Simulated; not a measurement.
# CH₃Al (singlet): one geometry, many settings at distance Al1–H3 = 2.911 Å

Aim: run CH₃Al (singlet) at one geometry under a spread of methods and options, and see what each costs and gives.

Computed with an electronic-structure code, Gaussian basis. Level: the settings change from run to run.

23 further runs of the same task are left out: 2 for a known fault of the program, 16 that didn't finish, 5 set aside as unsound or not needed.

## Step 1: What is computed

The geometry derives from a PBE0/def2-TZVP stationary point (not a proven minimum). One bond is set to the value named and the two fragments are kept rigid.

5 atoms, charge 0, spin multiplicity 1.

Atoms are counted from 1 here; the program's logs count them from 0.

Bond lengths: Al1–C2 1.845 Å, Al1–H4 1.583 Å, C2–H5 1.084 Å. Angles: C2–Al1–H4 115.2°, Al1–C2–H5 180.0°.

Coordinates:

```tsv
atom	x (Å)	y (Å)	z (Å)
Al1	0.0000	-0.0288	0.5518
C2	0.0000	-0.0288	-1.2932
H3	0.0000	2.6058	1.7898
H4	0.0000	-1.4613	1.2250
H5	0.0000	-0.0288	-2.3769
```

## Step 2: BCCD(T) on RHF/6-31G*

The input, in.yaml:

```yaml
crystal:
  periodic: [false, false, false]
  atoms:
    - {symbol: Al, position_ang: [0.000000, -0.028839, 0.551837]}
    - {symbol: C, position_ang: [0.000000, -0.028839, -1.293210]}
    - {symbol: H, position_ang: [0.000000, 2.605791, 1.789837]}
    - {symbol: H, position_ang: [0.000000, -1.461315, 1.224951]}
    - {symbol: H, position_ang: [0.000000, -0.028839, -2.376899]}
basis:
  gaussian: {orbitals: "6-31G*"}
magnetization: {spin_polarized: false}
correlation: {method: bccd_t, electrons: outside_noble_gas}
output: {forces: true}
```

Started as:

```
> dft run in.yaml --threads 1 --pin off --events-out ev --progress --plain --max-ram 2393MiB
```

Standard output (excerpt; [...] marks lines left out):

```text
Functional definition: HF
  name "HF"
  cite "Fock, Z. Phys. 61, 126 (1930) doi:10.1007/BF01340294"
  parent pbe
[...]
404 factors; integrals over basis functions are off by at most 8.9e-4 eV
[...]
mean field -7652.52014012 eV, -281.2249280848 hartree, gradient 1.1e-6 eV, S^2 0.000000; 10 other end points of the search recorded, 0 dependent functions left out; unrestricted orbitals would lower it
[...]
determinant -7652.52014012 eV, -281.2249280848 hartree, with singles and doubles -7658.43093553 eV, -281.4421458099 hartree
determinant -7651.60287075 eV, -281.1912190572 hartree, with singles and doubles -7657.21872391 eV, -281.3975978543 hartree
unrestricted determinant -7654.49869145 eV, -281.2976385051 hartree, S^2 1.6908
6 core orbitals not correlated: weight in the atoms' cores, before any rotation towards them, 1.000 or more for the frozen orbitals, at most 0.000 for the correlated occupied ones
reference -7652.52014012 eV, -281.2249280848 hartree; 5, 5 occupied and 29, 29 virtual orbitals, 404 factors
second order -4.38821452 eV of doubles, -0.00000000 eV of singles
cycle   1  -5.92148764 eV  change   -1.1e-2 eV  update   5.8e-2
[...]
cycle  19  -5.90252047 eV  change   -4.9e-8 eV  update   2.5e-7
perturbative correction -0.36359923 eV, -0.0133620254 hartree
[...]
Total energy: -7658.78625982 eV, -281.4552037365 hartree
Atom 0 at     0.000000    -0.028839     0.551837 Å, force    -0.000000     0.799869    -0.416361 eV/Å
Atom 1 at     0.000000    -0.028839    -1.293210 Å, force    -0.000000     0.010671     0.748218 eV/Å
Atom 2 at     0.000000     2.605791     1.789837 Å, force     0.000000    -0.977799    -0.496282 eV/Å
Atom 3 at     0.000000    -1.461315     1.224951 Å, force     0.000000    -0.006013     0.303113 eV/Å
Atom 4 at     0.000000    -0.028839    -2.376899 Å, force    -0.000000     0.173271    -0.138687 eV/Å
Dipole moment:    -0.000000    -0.028379    -0.103740 e Å
```

It took 3.2 s on 1 thread of Arm Neoverse V1, shared host.

From the report: correlation -6.2661 eV; largest double amplitude 0.32.

## Step 3: BCCD on RHF/cc-pVDZ

in.yaml: that of step 2 with these lines changed.

```diff
@@ -9,5 +9,5 @@
 basis:
-  gaussian: {orbitals: "6-31G*"}
+  gaussian: {orbitals: cc-pVDZ}
 magnetization: {spin_polarized: false}
-correlation: {method: bccd_t, electrons: outside_noble_gas}
+correlation: {method: bccd, electrons: valence}
 output: {forces: true}
```

The command is unchanged.

Standard output (excerpt; [...] marks lines left out):

```text
Functional definition: HF
  name "HF"
  cite "Fock, Z. Phys. 61, 126 (1930) doi:10.1007/BF01340294"
  parent pbe
[...]
443 factors; integrals over basis functions are off by at most 9.2e-4 eV
[...]
mean field -7653.10012927 eV, -281.2462422932 hartree, gradient 3.9e-6 eV, S^2 0.000000; 10 other end points of the search recorded, 0 dependent functions left out; unrestricted orbitals would lower it
[...]
determinant -7653.10012927 eV, -281.2462422932 hartree, with singles and doubles -7659.51115937 eV, -281.4818433037 hartree
determinant -7652.19830754 eV, -281.2131009558 hartree, with singles and doubles -7658.35764662 eV, -281.4394524921 hartree
unrestricted determinant -7655.04308463 eV, -281.3176445858 hartree, S^2 1.6963
6 core orbitals not correlated: weight in the atoms' cores, before any rotation towards them, 1.000 or more for the frozen orbitals, at most 0.000 for the correlated occupied ones
reference -7653.10012927 eV, -281.2462422932 hartree; 5, 5 occupied and 36, 36 virtual orbitals, 443 factors
second order -4.87390500 eV of doubles, -0.00000000 eV of singles
cycle   1  -6.40926372 eV  change    1.8e-3 eV  update   5.2e-2
[...]
cycle  18  -6.40258973 eV  change    2.7e-7 eV  update   3.7e-7
WARN: the results are in doubt because among natural orbitals full CI differs from the method by -0.087 eV
[...]
Total energy: -7659.50271901 eV, -281.4815331261 hartree
Atom 0 at     0.000000    -0.028839     0.551837 Å, force    -0.000000     1.101867     0.672363 eV/Å
Atom 1 at     0.000000    -0.028839    -1.293210 Å, force     0.000000     0.078041     0.278696 eV/Å
Atom 2 at     0.000000     2.605791     1.789837 Å, force    -0.000000    -1.389580    -0.673510 eV/Å
Atom 3 at     0.000000    -1.461315     1.224951 Å, force    -0.000000     0.128622     0.167987 eV/Å
Atom 4 at     0.000000    -0.028839    -2.376899 Å, force    -0.000000     0.081050    -0.445536 eV/Å
Dipole moment:     0.000000    -0.156762    -0.211603 e Å
In doubt: among natural orbitals full CI differs from the method by -0.087 eV
```

It took 4 s on 1 thread of Arm Neoverse V1, shared host.

From the report: correlation -6.4026 eV; largest double amplitude 0.29. Mind the lines of doubt at the end of the log.

## Step 4: MP2 on RHF/cc-pVDZ

in.yaml: that of step 3 with these lines changed.

```diff
@@ -11,3 +11,3 @@
 magnetization: {spin_polarized: false}
-correlation: {method: bccd, electrons: valence}
-output: {forces: true}
+correlation: {method: mp2, electrons: outside_noble_gas}
+accuracy: high
```

Launched as before.

Standard output (excerpt; [...] marks lines left out):

```text
Functional definition: HF
  name "HF"
  cite "Fock, Z. Phys. 61, 126 (1930) doi:10.1007/BF01340294"
  parent pbe
[...]
971 factors; integrals over basis functions are off by at most 3.6e-9 eV
[...]
mean field -7653.10017511 eV, -281.2462439776 hartree, gradient 1.5e-8 eV, S^2 0.000000; 10 other end points of the search recorded, 0 dependent functions left out; unrestricted orbitals would lower it
unrestricted determinant -7655.04314772 eV, -281.3176469040 hartree, S^2 1.6963
6 core orbitals not correlated: weight in the atoms' cores, before any rotation towards them, 1.000 or more for the frozen orbitals, at most 0.000 for the correlated occupied ones
reference -7653.10017511 eV, -281.2462439776 hartree; 5, 5 occupied and 36, 36 virtual orbitals, 971 factors
second order -4.87398856 eV of doubles, -0.00000000 eV of singles
Total energy: -7657.97416367 eV, -281.4253597534 hartree
```

Wall time 1.3 s (1 thread of Arm Neoverse V1, shared host).

## Step 5: BCCD(T)/def2-mTZVP

in.yaml: that of step 4 with these lines changed.

```diff
@@ -9,5 +9,6 @@
 basis:
-  gaussian: {orbitals: cc-pVDZ}
+  gaussian: {orbitals: def2-mTZVP}
 magnetization: {spin_polarized: false}
-correlation: {method: mp2, electrons: outside_noble_gas}
-accuracy: high
+hamiltonian: {xc: {name: PBE}}
+correlation: {method: bccd_t, electrons: valence}
+output: {forces: true}
```

The command is unchanged.

Standard output (excerpt; [...] marks lines left out):

```text
Functional definition: PBE
  name "PBE"
  cite "Perdew, Burke & Ernzerhof, Phys. Rev. Lett. 77, 3865 (1996) doi:10.1103/PhysRevLett.77.3865"
  parent pbe
[...]
476 factors; integrals over basis functions are off by at most 1.2e-3 eV
[...]
mean field -7670.14501205 eV, -281.8726301819 hartree, gradient 1.4e-6 eV, S^2 0.000000; 7 other end points of the search recorded, 0 dependent functions left out; unrestricted orbitals would lower it
unrestricted determinant -7655.23365659 eV, -281.3246479759 hartree, S^2 1.6942
6 core orbitals not correlated: weight in the atoms' cores, before any rotation towards them, 1.000 or more for the frozen orbitals, at most 0.000 for the correlated occupied ones
reference -7651.88686690 eV, -281.2016557233 hartree; 5, 5 occupied and 39, 39 virtual orbitals, 476 factors
second order -5.93073489 eV of doubles, -0.84542128 eV of singles
cycle   1  -6.28688269 eV  change   -1.9e-1 eV  update   1.8e-1
[...]
cycle  24  -7.21287912 eV  change   -2.4e-7 eV  update   2.9e-7
perturbative correction -0.36545314 eV, -0.0134301553 hartree
WARN: these amplitudes may be one of several solutions (largest doubles amplitude 0.31, level shift 1.98 eV)
[...]
Total energy: -7659.46519916 eV, -281.4801542972 hartree
Atom 0 at     0.000000    -0.028839     0.551837 Å, force    -0.000000     0.748305    -0.333725 eV/Å
Atom 1 at     0.000000    -0.028839    -1.293210 Å, force     0.000000     0.005639     0.582857 eV/Å
Atom 2 at     0.000000     2.605791     1.789837 Å, force    -0.000000    -0.959466    -0.487663 eV/Å
Atom 3 at     0.000000    -1.461315     1.224951 Å, force     0.000000     0.034686     0.272533 eV/Å
Atom 4 at     0.000000    -0.028839    -2.376899 Å, force     0.000000     0.170836    -0.034002 eV/Å
Dipole moment:    -0.000000    -0.050412    -0.014982 e Å
```

Wall time 8 s (1 thread of Arm Neoverse V1, shared host).

From the report: correlation -7.5783 eV; largest double amplitude 0.31. The report flags that the cluster equations may have other roots.

## Step 6: NEVPT2(2,4)/STO-3G

in.yaml: that of step 5 with these lines changed.

```diff
@@ -9,6 +9,5 @@
 basis:
-  gaussian: {orbitals: def2-mTZVP}
-magnetization: {spin_polarized: false}
-hamiltonian: {xc: {name: PBE}}
-correlation: {method: bccd_t, electrons: valence}
-output: {forces: true}
+  gaussian: {orbitals: STO-3G}
+hamiltonian: {pseudopotentials: {relativity: none}}
+correlation: {method: sc_nevpt2, electrons: outside_noble_gas, active_space: {window: {electrons: 2, orbitals: 4}, states: [{multiplicity: 1, weights: [0.5, 1, 1]}], root: 1}}
+scf: {lower_state_search: light}
```

The command is unchanged.

Standard output (excerpt; [...] marks lines left out):

```text
Functional definition: HF
  name "HF"
  cite "Fock, Z. Phys. 61, 126 (1930) doi:10.1007/BF01340294"
  parent pbe
[...]
283 factors; integrals over basis functions are off by at most 2.6e-8 eV
[...]
mean field -7556.30773642 eV, -277.6891874642 hartree, gradient 1.3e-6 eV, S^2 0.000000; 11 other end points of the search recorded, 0 dependent functions left out; unrestricted orbitals would lower it
reference -7556.30773642 eV, -277.6891874642 hartree; 11, 11 occupied and 6, 6 virtual orbitals, 283 factors
state -7556.86431547 eV, -277.7096413668 hartree
state -7556.77899556 eV, -277.7065059179 hartree
state -7555.12341627 eV, -277.6456645012 hartree
state -7556.86431547 eV, -277.7096413668 hartree; corrected -7559.06779235 eV, -277.7906176487 hartree
state -7556.77899556 eV, -277.7065059179 hartree; corrected -7558.91369441 eV, -277.7849546537 hartree
state -7555.12341627 eV, -277.6456645012 hartree; corrected -7557.46294144 eV, -277.7316404657 hartree
state -7557.83567902 eV, -277.7453383189 hartree
state -7557.49197034 eV, -277.7327072578 hartree
state -7551.62830784 eV, -277.5172216356 hartree
state -7557.83567902 eV, -277.7453383189 hartree; corrected -7559.47480518 eV, -277.8055750944 hartree
state -7557.49197034 eV, -277.7327072578 hartree; corrected -7561.45231128 eV, -277.8782471032 hartree
state -7551.62830784 eV, -277.5172216356 hartree; corrected -7556.45607260 eV, -277.6946387183 hartree
state -7557.83567902 eV, -277.7453383189 hartree; corrected -7559.47480518 eV, -277.8055750944 hartree
state -7557.49197034 eV, -277.7327072578 hartree; corrected -7561.45231128 eV, -277.8782471032 hartree
state -7551.62830784 eV, -277.5172216356 hartree; corrected -7556.45607260 eV, -277.6946387183 hartree
WARN: the results are in doubt because another end's mean lies 0.919 eV lower, and its corrected mean 0.694 eV higher
Total energy: -7561.45231128 eV, -277.8782471032 hartree
In doubt: another end's mean lies 0.919 eV lower, and its corrected mean 0.694 eV higher
```

Run time: 0.75 s. Hardware: 1 thread of Arm Neoverse V1, shared host.

From the report: 8 determinants; active occupations (of the averaged states) 1.03, 0.40, 0.40, 0.17. Mind the lines of doubt at the end of the log.

## Step 7: BCCD on RHF/6-31++G**

The input, in.yaml:

```yaml
crystal:
  periodic: [false, false, false]
  atoms:
    - {symbol: Al, position_ang: [0.000000, -0.028839, 0.551837]}
    - {symbol: C, position_ang: [0.000000, -0.028839, -1.293210]}
    - {symbol: H, position_ang: [0.000000, 2.605791, 1.789837]}
    - {symbol: H, position_ang: [0.000000, -1.461315, 1.224951]}
    - {symbol: H, position_ang: [0.000000, -0.028839, -2.376899]}
basis:
  gaussian: {orbitals: "6-31++G**"}
magnetization: {spin_polarized: false}
correlation: {method: bccd, electrons: valence}
scf: {omitted_lower_state_checks: [cluster_reference]}
```

Launched as before.

Standard output (excerpt; [...] marks lines left out):

```text
Functional definition: HF
  name "HF"
  cite "Fock, Z. Phys. 61, 126 (1930) doi:10.1007/BF01340294"
  parent pbe
[...]
519 factors; integrals over basis functions are off by at most 1.2e-3 eV
[...]
mean field -7652.81228479 eV, -281.2356642035 hartree, gradient 9.5e-7 eV, S^2 0.000000; 8 other end points of the search recorded, 0 dependent functions left out; unrestricted orbitals would lower it
6 core orbitals not correlated: weight in the atoms' cores, before any rotation towards them, 1.000 or more for the frozen orbitals, at most 0.000 for the correlated occupied ones
reference -7652.81228479 eV, -281.2356642035 hartree; 5, 5 occupied and 49, 49 virtual orbitals, 519 factors
second order -4.79561181 eV of doubles, -0.00000000 eV of singles
cycle   1  -5.59136419 eV  change   -8.0e-1 eV  update   1.3e-1
[...]
cycle  18  -6.23538639 eV  change    4.4e-6 eV  update   3.1e-6
WARN: the results are in doubt because among natural orbitals full CI differs from the method by -0.082 eV
Total energy: -7659.04767117 eV, -281.4648104267 hartree
In doubt: among natural orbitals full CI differs from the method by -0.082 eV
Checks for a lower state left out: cluster_reference
```

Wall time 1.4 s (1 thread of Arm Neoverse V1, shared host).

From the report: correlation -6.2354 eV; largest double amplitude 0.27. Mind the lines of doubt at the end of the log.

## Step 8: NEVPT4(SD)(10,5)/6-31G

in.yaml: that of step 7 with these lines changed.

```diff
@@ -9,5 +9,4 @@
 basis:
-  gaussian: {orbitals: "6-31++G**"}
-magnetization: {spin_polarized: false}
-correlation: {method: bccd, electrons: valence}
-scf: {omitted_lower_state_checks: [cluster_reference]}
+  gaussian: {orbitals: 6-31G}
+correlation: {method: fic_nevpt4_sd, electrons: outside_noble_gas, active_space: {window: {electrons: 10, orbitals: 5}}}
+scf: {lower_state_search: full}
```

The command is unchanged.

Standard output (excerpt; [...] marks lines left out):

```text
Functional definition: HF
  name "HF"
  cite "Fock, Z. Phys. 61, 126 (1930) doi:10.1007/BF01340294"
  parent pbe
[...]
361 factors; integrals over basis functions are off by at most 2.6e-4 eV
[...]
mean field -7651.68538666 eV, -281.1942514610 hartree, gradient 3.7e-6 eV, S^2 0.000000; 10 other end points of the search recorded, 0 dependent functions left out; unrestricted orbitals would lower it
reference -7651.68538666 eV, -281.1942514610 hartree; 11, 11 occupied and 17, 17 virtual orbitals, 361 factors
state -7651.68538666 eV, -281.1942514610 hartree
state -7651.68538666 eV, -281.1942514610 hartree; corrected -7655.57550999 eV, -281.3372108565 hartree
Total energy: -7655.57550999 eV, -281.3372108565 hartree
```

Wall time 0.72 s (1 thread of Arm Neoverse V1, shared host).

From the report: 1 determinant; active occupations 2.00, 2.00, 2.00, 2.00, 2.00.

## Step 9: CCSDT on RHF/cc-pVDZ

in.yaml: that of step 8 with these lines changed.

```diff
@@ -9,4 +9,5 @@
 basis:
-  gaussian: {orbitals: 6-31G}
-correlation: {method: fic_nevpt4_sd, electrons: outside_noble_gas, active_space: {window: {electrons: 10, orbitals: 5}}}
+  gaussian: {orbitals: cc-pVDZ}
+magnetization: {spin_polarized: false}
+correlation: {method: ccsdt, electrons: outside_noble_gas, diis_vectors: 4}
 scf: {lower_state_search: full}
```

The command is unchanged.

Standard output (excerpt; [...] marks lines left out):

```text
Functional definition: HF
  name "HF"
  cite "Fock, Z. Phys. 61, 126 (1930) doi:10.1007/BF01340294"
  parent pbe
[...]
856 factors; integrals over basis functions are off by at most 1.6e-7 eV
[...]
mean field -7653.10017506 eV, -281.2462439759 hartree, gradient 2.6e-6 eV, S^2 0.000000; 10 other end points of the search recorded, 0 dependent functions left out; unrestricted orbitals would lower it
[...]
determinant -7653.10017506 eV, -281.2462439759 hartree, with singles and doubles -7659.51122140 eV, -281.4818455832 hartree
determinant -7652.19835275 eV, -281.2131026174 hartree, with singles and doubles -7658.35770922 eV, -281.4394547925 hartree
unrestricted determinant -7655.04314767 eV, -281.3176469021 hartree, S^2 1.6963
6 core orbitals not correlated: weight in the atoms' cores, before any rotation towards them, 1.000 or more for the frozen orbitals, at most 0.000 for the correlated occupied ones
reference -7653.10017506 eV, -281.2462439759 hartree; 5, 5 occupied and 36, 36 virtual orbitals, 856 factors
second order -4.87398857 eV of doubles, -0.00000000 eV of singles
cycle   1  -5.70866346 eV  change   -8.3e-1 eV  update   1.3e-1
[...]
cycle  28  -6.85980598 eV  change   -8.6e-7 eV  update   1.0e-6
Total energy: -7659.95998104 eV, -281.4983371960 hartree
```

Wall time 10 s (1 thread of Arm Neoverse V1, shared host).

From the report: correlation -6.8598 eV; T1 0.081; largest double amplitude 0.40.

## Step 10: MP2 on RHF/cc-pVDZ

in.yaml: that of step 9 with these lines changed.

```diff
@@ -11,3 +11,3 @@
 magnetization: {spin_polarized: false}
-correlation: {method: ccsdt, electrons: outside_noble_gas, diis_vectors: 4}
-scf: {lower_state_search: full}
+correlation: {method: mp2, electrons: all}
+output: {forces: true}
```

Launched as before.

Standard output (excerpt; [...] marks lines left out):

```text
Functional definition: HF
  name "HF"
  cite "Fock, Z. Phys. 61, 126 (1930) doi:10.1007/BF01340294"
  parent pbe
[...]
443 factors; integrals over basis functions are off by at most 9.2e-4 eV
[...]
mean field -7653.10012927 eV, -281.2462422932 hartree, gradient 3.9e-6 eV, S^2 0.000000; 10 other end points of the search recorded, 0 dependent functions left out; unrestricted orbitals would lower it
unrestricted determinant -7655.04308463 eV, -281.3176445857 hartree, S^2 1.6963
reference -7653.10012927 eV, -281.2462422932 hartree; 11, 11 occupied and 36, 36 virtual orbitals, 443 factors
second order -5.08190724 eV of doubles, -0.00000000 eV of singles
[...]
Total energy: -7658.18203652 eV, -281.4329989397 hartree
Atom 0 at     0.000000    -0.028839     0.551837 Å, force    -0.000000     1.506135     1.038591 eV/Å
Atom 1 at     0.000000    -0.028839    -1.293210 Å, force     0.000000     0.203796     0.071135 eV/Å
Atom 2 at     0.000000     2.605791     1.789837 Å, force     0.000000    -1.951755    -0.949979 eV/Å
Atom 3 at     0.000000    -1.461315     1.224951 Å, force     0.000000     0.214553     0.156998 eV/Å
Atom 4 at     0.000000    -0.028839    -2.376899 Å, force     0.000000     0.027272    -0.316744 eV/Å
Dipole moment:    -0.000000    -0.320746    -0.333179 e Å
```

Wall time 1.1 s (1 thread of Arm Neoverse V1, shared host).

## Step 11: The runs in one table

 † marks a result that the program doubts.

```tsv
level	correlated	functions	energy (eV)	time
BCCD(T) on RHF/6-31G*	outside noble gas	40	-7658.7863	3.2 s
BCCD on RHF/cc-pVDZ †	valence	47	-7659.5027	4 s
MP2 on RHF/cc-pVDZ	outside noble gas	47	-7657.9742	1.3 s
BCCD(T)/def2-mTZVP (on PBE orbitals) †	valence	50	-7659.4652	8 s
NEVPT2(2,4)/STO-3G (excited root 1 of an average) †	outside noble gas	17	-7561.4523	0.75 s
BCCD on RHF/6-31++G** †	valence	60	-7659.0477	1.4 s
NEVPT4(SD)(10,5)/6-31G	outside noble gas	28	-7655.5755	0.72 s
CCSDT on RHF/cc-pVDZ	outside noble gas	47	-7659.9600	10 s
MP2 on RHF/cc-pVDZ	all	47	-7658.1820	1.1 s
```

## Step 12: Results

| quantity | value |
| --- | --- |
| runs | 9 |
| quickest | NEVPT4(SD)(10,5)/6-31G, 0.72 s |
| slowest | CCSDT on RHF/cc-pVDZ, 10 s |

**Reading.** Total energies in different bases, with other cores or another treatment of relativity can't be set against each other. CCSDT on RHF/cc-pVDZ took 14 times as long as NEVPT4(SD)(10,5)/6-31G; the jobs differ in more than the method.
